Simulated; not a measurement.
# B2SiH (doublet): one geometry, many settings

Aim: run B2SiH (doublet) at one geometry under a spread of methods and options, and see what each costs and gives.

Method: the settings change from run to run; program: unnamed code, Gaussian basis.

26 further runs of the same task are left out: 13 that didn't finish, 13 set aside as unsound or not needed.

## Step 1: The geometry

The geometry is a PBE0/def2-TZVP stationary point (not a proven minimum) of the parent state, kept for this charge and spin.

4 atoms, charge 0, spin multiplicity 2.

Atoms are counted from 1 here; the program's logs count them from 0.

Bond lengths: B1–B2 1.579 Å, B2–Si3 1.996 Å, B2–H4 1.210 Å. Angles: B1–B2–Si3 136.4°, B1–B2–H4 115.9°, Si3–B2–H4 107.7°.

## Step 2: HF/cc-pVDZ

File in.yaml:

```yaml
crystal:
  periodic: [false, false, false]
  atoms:
    - {symbol: B, position_ang: [0.000000, -0.380732, 2.150191]}
    - {symbol: B, position_ang: [0.000000, 0.405618, 0.780388]}
    - {symbol: Si, position_ang: [0.000000, -0.067455, -1.159082]}
    - {symbol: H, position_ang: [0.000000, 1.612658, 0.864045]}
basis:
  gaussian: {orbitals: cc-pVDZ}
magnetization: {spin_polarized: false, initial_magnetization: 1}
hamiltonian: {xc: hf}
output: {orbitals: {seedname: orbitals}}
```

Started as:

```console
> dft run in.yaml --threads 1 --pin off --events-out ev --progress --plain --max-ram 2393MiB
```

Output:

```text
Functional definition: HF
  name "HF"
  cite "Fock, Z. Phys. 61, 126 (1930) doi:10.1007/BF01340294"
  parent pbe
  exchange = exact_x
  correlation = 0
493 factors; integrals over basis functions are off by at most 1.2e-3 eV
mean field evaluation 1: about -9212.3441 eV, gradient 1.9e1 eV
mean field evaluation 2: about -9212.4241 eV, gradient 1.9e1 eV
mean field evaluation 4: about -9214.9076 eV, gradient 4.2e0 eV
mean field evaluation 8: about -9215.2306 eV, gradient 9.5e-1 eV
mean field evaluation 16: about -9215.2534 eV, gradient 2.0e-5 eV
mean field evaluation 32: about -9215.1929 eV, gradient 1.1e0 eV
mean field evaluation 64: about -9211.8150 eV, gradient 1.2e1 eV
mean field evaluation 96: about -9211.2271 eV, gradient 4.5e0 eV
mean field evaluation 128: about -9213.7844 eV, gradient 1.4e-1 eV
mean field evaluation 160: about -9203.2150 eV, gradient 8.0e0 eV
mean field -9215.25338623 eV, -338.6543156209 hartree, gradient 3.5e-5 eV, S^2 0.750000; 1 other end points of the search recorded, 0 dependent functions left out
reference -9215.25338623 eV, -338.6543156209 hartree; 13, 12 occupied and 38, 39 virtual orbitals, 493 factors
Total energy: -9215.25338623 eV, -338.6543156209 hartree
```

It took 0.78 s on 1 thread of Arm Neoverse V2, shared host.

## Step 3: MP2 on ROHF/cc-pVDZ

in.yaml, as its differences from that of step 2:

```diff
@@ -10,3 +10,3 @@
 magnetization: {spin_polarized: false, initial_magnetization: 1}
-hamiltonian: {xc: hf}
-output: {orbitals: {seedname: orbitals}}
+correlation: {method: mp2, electrons: outside_noble_gas}
+output: {forces: true}
```

Same command.

Output, shortened:

```text
Functional definition: HF
  name "HF"
  cite "Fock, Z. Phys. 61, 126 (1930) doi:10.1007/BF01340294"
  parent pbe
[...]
493 factors; integrals over basis functions are off by at most 1.2e-3 eV
[...]
mean field -9215.25338623 eV, -338.6543156209 hartree, gradient 2.3e-6 eV, S^2 0.750000; 12 other end points of the search recorded, 0 dependent functions left out
[...]
unrestricted determinant -9216.23407874 eV, -338.6903554058 hartree, S^2 1.7275
7 core orbitals not correlated: weight in the atoms' cores, before any rotation towards them, 1.000 or more for the frozen orbitals, at most 0.000 for the correlated occupied ones
reference -9215.25338623 eV, -338.6543156209 hartree; 6, 5 occupied and 38, 39 virtual orbitals, 493 factors
second order -6.06620861 eV of doubles, -0.03956015 eV of singles
[...]
Total energy: -9221.35915499 eV, -338.8786984841 hartree
Atom 0 at     0.000000    -0.380732     2.150191 Å, force    -0.000000    -0.163781    -0.355215 eV/Å
Atom 1 at     0.000000     0.405618     0.780388 Å, force    -0.000000    -0.340895    -1.419385 eV/Å
Atom 2 at     0.000000    -0.067455    -1.159082 Å, force     0.000000     0.223812     1.819081 eV/Å
Atom 3 at     0.000000     1.612658     0.864045 Å, force     0.000000     0.280864    -0.044481 eV/Å
Dipole moment:     0.000000    -0.109837    -0.073072 e Å
```

Run time: 1.8 s. Hardware: 1 thread of Arm Neoverse V2, shared host.

## Step 4: BCCD on ROHF/cc-pVDZ

in.yaml, as its differences from that of step 3:

```diff
@@ -10,3 +10,3 @@
 magnetization: {spin_polarized: false, initial_magnetization: 1}
-correlation: {method: mp2, electrons: outside_noble_gas}
-output: {forces: true}
+correlation: {method: bccd, electrons: outside_noble_gas}
+scf: {lower_state_search: off}
```

Same command.

Output, shortened:

```text
Functional definition: HF
  name "HF"
  cite "Fock, Z. Phys. 61, 126 (1930) doi:10.1007/BF01340294"
  parent pbe
[...]
493 factors; integrals over basis functions are off by at most 1.2e-3 eV
[...]
mean field -9215.25338623 eV, -338.6543156209 hartree, gradient 2.3e-6 eV, S^2 0.750000; 0 other end points of the search recorded, 0 dependent functions left out
7 core orbitals not correlated: weight in the atoms' cores, before any rotation towards them, 1.000 or more for the frozen orbitals, at most 0.000 for the correlated occupied ones
reference -9215.25338623 eV, -338.6543156209 hartree; 6, 5 occupied and 38, 39 virtual orbitals, 493 factors
second order -6.06620861 eV of doubles, -0.03956015 eV of singles
cycle   1  -6.67949497 eV  change   -5.7e-1 eV  update   1.2e-1
[...]
cycle  22  -7.19101184 eV  change   -7.2e-6 eV  update   1.0e-5
Total energy: -9222.44439807 eV, -338.9185804317 hartree
Checks for a lower state left out: stability, starts, cluster_reference, orbital_swaps, neighbouring_geometries, increment
```

Wall time 1.3 s (1 thread of Arm Neoverse V2, shared host).

From the report: correlation -7.1910 eV; largest double amplitude 0.15.

## Step 5: The runs in one table

```tsv
level	correlated	functions	energy (eV)	time
HF/cc-pVDZ		51	-9215.2534	0.78 s
MP2 on ROHF/cc-pVDZ	outside noble gas	51	-9221.3592	1.8 s
BCCD on ROHF/cc-pVDZ	outside noble gas	51	-9222.4444	1.3 s
```

## Step 6: What came out

```
quantity                       value
    runs                           3
quickest          HF/cc-pVDZ, 0.78 s
 slowest  MP2 on ROHF/cc-pVDZ, 1.8 s
```

**Reading.** Total energies in different bases, with other cores or another treatment of relativity can't be set against each other. MP2 on ROHF/cc-pVDZ took 2 times as long as HF/cc-pVDZ; the jobs differ in more than the method.
